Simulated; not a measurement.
# BN+ (quartet): correlated methods under varied settings

Aim: run BN+ (quartet) at one geometry under a spread of methods and options, and see what each costs and gives.

The runs use an electronic-structure code, Gaussian basis; the settings change from run to run.

15 further runs of the same task are left out: 5 that didn't finish, 10 set aside as unsound or not needed. Runs told in other sessions of the task aren't counted.

### Step 1. The system

The geometry is a PBE0/def2-TZVP stationary point (not a proven minimum) of the parent state, kept for this charge and spin.

2 atoms, charge 1, spin multiplicity 4.

Atoms are counted from 1 here; the program's logs count them from 0.

Bond lengths: B1–N2 1.315 Å.

As a file:

| atom | x (Å) | y (Å) | z (Å) |
| --- | --- | --- | --- |
| B1 | 0.0000 | 0.0000 | 0.0000 |
| N2 | 0.0000 | 0.0000 | 1.3155 |

### Step 2. MP2 on UHF/6-31++G**

in.yaml

```yaml
crystal:
  periodic: [false, false, false]
  atoms:
    - {symbol: B, position_ang: [0.000000, 0.000000, 0.000000]}
    - {symbol: N, position_ang: [0.000000, 0.000000, 1.315453]}
basis:
  gaussian: {orbitals: "6-31++G**"}
total_charge: 1
magnetization: {spin_polarized: true, initial_magnetization: 3}
correlation: {method: mp2, electrons: valence}
```

Run with:

```console
> dft run in.yaml --threads 1 --pin off --events-out ev --progress --plain --max-ram 2393MiB
```

The log of the run:

```text
Functional definition: HF
  name "HF"
  cite "Fock, Z. Phys. 61, 126 (1930) doi:10.1007/BF01340294"
  parent pbe
  exchange = exact_x
  correlation = 0
340 factors; integrals over basis functions are off by at most 8.0e-4 eV
mean field evaluation 1: about -2137.2978 eV, gradient 2.1e1 eV
mean field evaluation 2: about -2137.2991 eV, gradient 2.1e1 eV
mean field evaluation 4: about -2139.7372 eV, gradient 2.2e0 eV
mean field evaluation 8: about -2139.8527 eV, gradient 1.0e-1 eV
mean field evaluation 16: about -2138.3850 eV, gradient 3.5e-2 eV
mean field evaluation 32: about -2138.3643 eV, gradient 1.4e0 eV
mean field -2139.85287234 eV, -78.6381426140 hartree, gradient 1.5e-6 eV, S^2 3.755956; 7 other end points of the search recorded, 0 dependent functions left out
2 core orbitals not correlated: weight in the atoms' cores, before any rotation towards them, 1.000 or more for the frozen orbitals, at most 0.000 for the correlated occupied ones
reference -2139.85287234 eV, -78.6381426140 hartree; 5, 2 occupied and 31, 34 virtual orbitals, 340 factors
second order -3.35050223 eV of doubles, -0.00000000 eV of singles
Total energy: -2143.20337456 eV, -78.7612712998 hartree
```

Wall time 0.27 s (1 thread of AMD EPYC 7B13, shared host).

From the report: ⟨S²⟩ of the determinant 3.756 (pure quartet: 3.75).

### Step 3. MRCISD+Q(3,9)/6-31G

in.yaml

```yaml
crystal:
  periodic: [false, false, false]
  atoms:
    - {symbol: B, position_ang: [0.000000, 0.000000, 0.000000]}
    - {symbol: N, position_ang: [0.000000, 0.000000, 1.315453]}
basis:
  gaussian: {orbitals: 6-31G}
total_charge: 1
magnetization: {spin_polarized: false, initial_magnetization: 3}
correlation: {method: fic_mrcisd_q, electrons: outside_noble_gas, active_space: {window: {electrons: 3, orbitals: 9}}}
```

The command is unchanged.

The log of the run, cut to the lines that bear on the results:

```text
Functional definition: HF
  name "HF"
  cite "Fock, Z. Phys. 61, 126 (1930) doi:10.1007/BF01340294"
  parent pbe
[...]
258 factors; integrals over basis functions are off by at most 1.2e-4 eV
[...]
mean field -2138.64667725 eV, -78.5938157620 hartree, gradient 8.7e-6 eV, S^2 3.750000; 5 other end points of the search recorded, 0 dependent functions left out
reference -2138.64667725 eV, -78.5938157620 hartree; 7, 4 occupied and 11, 14 virtual orbitals, 258 factors
state -2139.04475469 eV, -78.6084448381 hartree
contracted CI cycle   1: correlation 0.00000000 eV, 0.0000000000 hartree, residual 1.15e1 eV
contracted CI cycle   2: correlation -1.91072987 eV, -0.0702180276 hartree, residual 2.80e0 eV
contracted CI cycle   3: correlation -2.08309144 eV, -0.0765521983 hartree, residual 1.08e0 eV
contracted CI cycle   4: correlation -2.11387741 eV, -0.0776835620 hartree, residual 4.92e-1 eV
contracted CI cycle   5: correlation -2.12118574 eV, -0.0779521383 hartree, residual 2.69e-1 eV
contracted CI cycle   6: correlation -2.12292110 eV, -0.0780159114 hartree, residual 1.13e-1 eV
contracted CI cycle   7: correlation -2.12317354 eV, -0.0780251885 hartree, residual 3.76e-2 eV
contracted CI cycle   8: correlation -2.12319945 eV, -0.0780261405 hartree, residual 1.16e-2 eV
contracted CI cycle   9: correlation -2.12320187 eV, -0.0780262294 hartree, residual 3.54e-3 eV
contracted CI cycle  10: correlation -2.12320212 eV, -0.0780262388 hartree, residual 1.20e-3 eV
contracted CI cycle  11: correlation -2.12320215 eV, -0.0780262399 hartree, residual 4.74e-4 eV
state -2139.04475469 eV, -78.6084448381 hartree; corrected -2141.28794906 eV, -78.6908807109 hartree
Total energy: -2141.28794906 eV, -78.6908807109 hartree
```

Run time: 2.8 s. Hardware: 1 thread of AMD EPYC 7B13, shared host; peak memory 0.31 GiB.

From the report: 27 determinants; active occupations 1.00, 0.99, 0.99, 0.01, 0.01, 0.00, 0.00, 0.00, 0.00.

### Step 4. CCSD(T) on UHF/cc-pVTZ

in.yaml

```yaml
crystal:
  periodic: [false, false, false]
  atoms:
    - {symbol: B, position_ang: [0.000000, 0.000000, 0.000000]}
    - {symbol: N, position_ang: [0.000000, 0.000000, 1.315453]}
basis:
  gaussian: {orbitals: cc-pVTZ}
total_charge: 1
magnetization: {spin_polarized: true, initial_magnetization: 3}
correlation: {method: ccsd_t, electrons: all}
```

Same command.

The log of the run, cut to the lines that bear on the results:

```text
Functional definition: HF
  name "HF"
  cite "Fock, Z. Phys. 61, 126 (1930) doi:10.1007/BF01340294"
  parent pbe
[...]
366 factors; integrals over basis functions are off by at most 9.3e-4 eV
[...]
mean field -2140.45893229 eV, -78.6604149063 hartree, gradient 2.0e-6 eV, S^2 3.756349; 5 other end points of the search recorded, 0 dependent functions left out
determinant -2140.45893229 eV, -78.6604149063 hartree, with singles and doubles -2145.83097765 eV, -78.8578339321 hartree
determinant -2139.02274182 eV, -78.6076358801 hartree, with singles and doubles -2144.49807209 eV, -78.8088505564 hartree
reference -2140.45893229 eV, -78.6604149063 hartree; 7, 4 occupied and 53, 56 virtual orbitals, 366 factors
second order -4.76103898 eV of doubles, -0.00000000 eV of singles
cycle   1  -5.34978598 eV  change   -9.3e-1 eV  update   2.0e-2
[...]
cycle  10  -5.38146383 eV  change    2.8e-7 eV  update   3.7e-6
perturbative correction -0.18392999 eV, -0.0067593024 hartree
Total energy: -2146.02432610 eV, -78.8649393566 hartree
```

Run time: 2.5 s. Hardware: 1 thread of AMD EPYC 7B13, shared host.

From the report: ⟨S²⟩ of the determinant 3.756 (pure quartet: 3.75); correlation -5.5654 eV; T1 0.020; largest double amplitude 0.05.

### Step 5. CASSCF(3,8)/6-31G*

in.yaml

```yaml
crystal:
  periodic: [false, false, false]
  atoms:
    - {symbol: B, position_ang: [0.000000, 0.000000, 0.000000]}
    - {symbol: N, position_ang: [0.000000, 0.000000, 1.315453]}
basis:
  gaussian: {orbitals: "6-31G*"}
total_charge: 1
magnetization: {spin_polarized: false, initial_magnetization: 3}
correlation: {active_space: {window: {electrons: 3, orbitals: 8}}}
output: {forces: true}
```

The command is unchanged.

The log of the run, cut to the lines that bear on the results:

```text
Functional definition: HF
  name "HF"
  cite "Fock, Z. Phys. 61, 126 (1930) doi:10.1007/BF01340294"
  parent pbe
[...]
279 factors; integrals over basis functions are off by at most 7.7e-4 eV
[...]
mean field -2139.73044403 eV, -78.6336434566 hartree, gradient 2.9e-6 eV, S^2 3.750000; 5 other end points of the search recorded, 0 dependent functions left out
reference -2139.73044403 eV, -78.6336434566 hartree; 7, 4 occupied and 23, 26 virtual orbitals, 279 factors
state -2140.12487122 eV, -78.6481383886 hartree
[...]
Total energy: -2140.12487122 eV, -78.6481383886 hartree
Atom 0 at     0.000000     0.000000     0.000000 Å, force     0.000000     0.000000    -4.780447 eV/Å
Atom 1 at     0.000000     0.000000     1.315453 Å, force    -0.000000    -0.000000     4.780447 eV/Å
Dipole moment:    -0.000000     0.000000    -0.640875 e Å
```

Run time: 1 s. Hardware: 1 thread of AMD EPYC 7B13, shared host.

From the report: 56 determinants; active occupations 1.00, 0.99, 0.99, 0.01, 0.01, 0.00, 0.00, 0.00.

### Step 6. CASSCF(3,5)/STO-3G

in.yaml

```yaml
crystal:
  periodic: [false, false, false]
  atoms:
    - {symbol: B, position_ang: [0.000000, 0.000000, 0.000000]}
    - {symbol: N, position_ang: [0.000000, 0.000000, 1.315453]}
basis:
  gaussian: {orbitals: STO-3G}
total_charge: 1
magnetization: {spin_polarized: false, initial_magnetization: 3}
correlation: {active_space: {window: {electrons: 3, orbitals: 5}, states: [{multiplicity: 4, weights: [1, 1, 1]}]}}
output: {forces: true}
```

Same command.

The log of the run, cut to the lines that bear on the results:

```text
Functional definition: HF
  name "HF"
  cite "Fock, Z. Phys. 61, 126 (1930) doi:10.1007/BF01340294"
  parent pbe
[...]
149 factors; integrals over basis functions are off by at most 3.8e-8 eV
[...]
mean field -2113.08224566 eV, -77.6543402296 hartree, gradient 5.2e-7 eV, S^2 3.750000; 5 other end points of the search recorded, 0 dependent functions left out
reference -2113.08224566 eV, -77.6543402296 hartree; 7, 4 occupied and 3, 6 virtual orbitals, 149 factors
state -2113.10203671 eV, -77.6550675370 hartree
state -2106.76772436 eV, -77.4222858518 hartree
state -2106.76772436 eV, -77.4222858518 hartree
[...]
Total energy: -2108.87916181 eV, -77.4998797469 hartree
Atom 0 at     0.000000     0.000000     0.000000 Å, force    -0.000000     0.000000   -14.810928 eV/Å
Atom 1 at     0.000000     0.000000     1.315453 Å, force     0.000000    -0.000000    14.810928 eV/Å
Dipole moment:     0.000000     0.000000    -0.907303 e Å
```

Run time: 0.12 s. Hardware: 1 thread of AMD EPYC 7B13, shared host.

From the report: 10 determinants; active occupations (of the averaged states) 1.00, 1.00, 0.34, 0.34, 0.33.

### Step 7. BCCD/6-31G*

in.yaml

```yaml
crystal:
  periodic: [false, false, false]
  atoms:
    - {symbol: B, position_ang: [0.000000, 0.000000, 0.000000]}
    - {symbol: N, position_ang: [0.000000, 0.000000, 1.315453]}
basis:
  gaussian: {orbitals: "6-31G*", point_charges: [{charge: -1.00, position_ang: [4.992, -0.920, -0.640]}]}
total_charge: 1
magnetization: {spin_polarized: true, initial_magnetization: 3}
hamiltonian: {xc: {name: r2SCAN}}
correlation: {method: bccd, electrons: all, diis_vectors: 4}
```

The command is unchanged.

The log of the run, cut to the lines that bear on the results:

```text
Functional definition: r2SCAN
  name "r2SCAN"
  cite "Furness, Kaplan, Ning, Perdew & Sun, J. Phys. Chem. Lett. 11, 8208 (2020) doi:10.1021/acs.jpclett.0c02405"
  cite "Furness, Kaplan, Ning, Perdew & Sun, J. Phys. Chem. Lett. 11, 9248 (2020) doi:10.1021/acs.jpclett.0c03077"
  parent r2scan
[...]
279 factors; integrals over basis functions are off by at most 7.7e-4 eV
[...]
mean field -2151.00530566 eV, -79.0479869791 hartree, gradient 9.4e-6 eV, S^2 3.753802; 5 other end points of the search recorded, 0 dependent functions left out
reference -2142.45670784 eV, -78.7338318038 hartree; 7, 4 occupied and 23, 26 virtual orbitals, 279 factors
second order -3.73111673 eV of doubles, -0.15854007 eV of singles
cycle   1  -4.18726392 eV  change   -3.0e-1 eV  update   5.4e-2
[...]
cycle  15  -4.35439722 eV  change    2.9e-6 eV  update   6.4e-6
Total energy: -2146.81110506 eV, -78.8938529500 hartree
```

It took 1.7 s on 1 thread of AMD EPYC 7B13, shared host.

From the report: ⟨S²⟩ of the determinant 3.754 (pure quartet: 3.75); correlation -4.3544 eV; largest double amplitude 0.05.

### Step 8. HF (ROHF)/STO-3G

in.yaml

```yaml
crystal:
  periodic: [false, false, false]
  atoms:
    - {symbol: B, position_ang: [0.000000, 0.000000, 0.000000]}
    - {symbol: N, position_ang: [0.000000, 0.000000, 1.315453]}
basis:
  gaussian: {orbitals: STO-3G}
total_charge: 1
magnetization: {spin_polarized: false, initial_magnetization: 3}
hamiltonian: {xc: hf}
output: {forces: true, orbitals: {seedname: orbitals}}
```

The command is unchanged.

The log of the run, cut to the lines that bear on the results:

```text
Functional definition: HF
  name "HF"
  cite "Fock, Z. Phys. 61, 126 (1930) doi:10.1007/BF01340294"
  parent pbe
[...]
129 factors; integrals over basis functions are off by at most 4.8e-5 eV
[...]
mean field -2113.08220177 eV, -77.6543386163 hartree, gradient 1.9e-5 eV, S^2 3.750000; 1 other end points of the search recorded, 0 dependent functions left out
[...]
reference -2113.08220177 eV, -77.6543386163 hartree; 7, 4 occupied and 3, 6 virtual orbitals, 129 factors
Total energy: -2113.08220177 eV, -77.6543386163 hartree
Atom 0 at     0.000000     0.000000     0.000000 Å, force    -0.000000     0.000000    -9.501379 eV/Å
Atom 1 at     0.000000     0.000000     1.315453 Å, force     0.000000    -0.000000     9.501379 eV/Å
Dipole moment:     0.000000    -0.000000    -0.679992 e Å
```

Run time: 0.09 s. Hardware: 1 thread of AMD EPYC 7B13, shared host.

### Step 9. MP2 on ROHF/cc-pVDZ

in.yaml

```yaml
crystal:
  periodic: [false, false, false]
  atoms:
    - {symbol: B, position_ang: [0.000000, 0.000000, 0.000000]}
    - {symbol: N, position_ang: [0.000000, 0.000000, 1.315453]}
basis:
  gaussian: {orbitals: cc-pVDZ}
total_charge: 1
magnetization: {spin_polarized: false, initial_magnetization: 3}
correlation: {method: mp2, electrons: outside_noble_gas}
scf: {lower_state_search: full}
output: {forces: true}
```

Same command.

The log of the run, cut to the lines that bear on the results:

```text
Functional definition: HF
  name "HF"
  cite "Fock, Z. Phys. 61, 126 (1930) doi:10.1007/BF01340294"
  parent pbe
[...]
269 factors; integrals over basis functions are off by at most 1.2e-3 eV
[...]
mean field -2139.89643317 eV, -78.6397434449 hartree, gradient 2.7e-6 eV, S^2 3.750000; 11 other end points of the search recorded, 0 dependent functions left out
[...]
2 core orbitals not correlated: weight in the atoms' cores, before any rotation towards them, 1.000 or more for the frozen orbitals, at most 0.000 for the correlated occupied ones
reference -2139.89643317 eV, -78.6397434449 hartree; 5, 2 occupied and 21, 24 virtual orbitals, 269 factors
second order -3.26901677 eV of doubles, -0.06743595 eV of singles
[...]
Total energy: -2143.23288588 eV, -78.7623558207 hartree
Atom 0 at     0.000000     0.000000     0.000000 Å, force     0.000000     0.000000    -6.102090 eV/Å
Atom 1 at     0.000000     0.000000     1.315453 Å, force    -0.000000    -0.000000     6.102090 eV/Å
Dipole moment:     0.000000    -0.000000    -0.600429 e Å
```

Wall time 0.57 s (1 thread of AMD EPYC 7B13, shared host).

### Step 10. HF (ROHF)/6-31G

in.yaml

```yaml
crystal:
  periodic: [false, false, false]
  atoms:
    - {symbol: B, position_ang: [0.000000, 0.000000, 0.000000]}
    - {symbol: N, position_ang: [0.000000, 0.000000, 1.315453]}
basis:
  gaussian: {orbitals: 6-31G, fitting: {mean_field: def2-universal-jkfit}}
total_charge: 1
magnetization: {spin_polarized: false, initial_magnetization: 3}
hamiltonian: {xc: hf}
output: {orbitals: {seedname: orbitals}}
```

Launched as before.

The log of the run:

```text
Functional definition: HF
  name "HF"
  cite "Fock, Z. Phys. 61, 126 (1930) doi:10.1007/BF01340294"
  parent pbe
  exchange = exact_x
  correlation = 0
152 factors; integrals over basis functions are off by at most 3.9e-3 eV
mean field evaluation 1: about -2136.9259 eV, gradient 2.0e1 eV
mean field evaluation 2: about -2137.6578 eV, gradient 1.3e1 eV
mean field evaluation 4: about -2138.6450 eV, gradient 3.8e-1 eV
mean field evaluation 8: about -2108.8370 eV, gradient 7.4e1 eV
mean field evaluation 16: about -2138.5991 eV, gradient 9.1e-1 eV
mean field evaluation 32: about -2137.4472 eV, gradient 2.1e-1 eV
mean field -2138.64624411 eV, -78.5937998447 hartree, gradient 1.1e-5 eV, S^2 3.750000; 0 other end points of the search recorded, 0 dependent functions left out
reference -2138.64624411 eV, -78.5937998447 hartree; 7, 4 occupied and 11, 14 virtual orbitals, 152 factors
Total energy: -2138.64624411 eV, -78.5937998447 hartree
```

Run time: 0.12 s. Hardware: 1 thread of AMD EPYC 7B13, shared host.

### Step 11. All runs side by side

```
                                                  level         correlated  functions  energy (eV)    time
                                   MP2 on UHF/6-31++G**            valence         38   -2143.2034  0.27 s
                                    MRCISD+Q(3,9)/6-31G  outside noble gas         18   -2141.2879   2.8 s
                                 CCSD(T) on UHF/cc-pVTZ                all         60   -2146.0243   2.5 s
                                     CASSCF(3,8)/6-31G*                            30   -2140.1249     1 s
            CASSCF(3,5)/STO-3G (mean of several states)                            10   -2108.8792  0.12 s
BCCD/6-31G* (beside a point charge, on r2SCAN orbitals)                all         30   -2146.8111   1.7 s
                                       HF (ROHF)/STO-3G                            10   -2113.0822  0.09 s
                                    MP2 on ROHF/cc-pVDZ  outside noble gas         28   -2143.2329  0.57 s
                                        HF (ROHF)/6-31G                            18   -2138.6462  0.12 s
```

### Step 12. Summary of results

| quantity | value |
| --- | --- |
| runs | 9 |
| quickest | HF (ROHF)/STO-3G, 0.09 s |
| slowest | MRCISD+Q(3,9)/6-31G, 2.8 s |

Total energies in different bases, with other cores or another treatment of relativity can't be set against each other. MRCISD+Q(3,9)/6-31G took 31 times as long as HF (ROHF)/STO-3G; the jobs differ in more than the method.
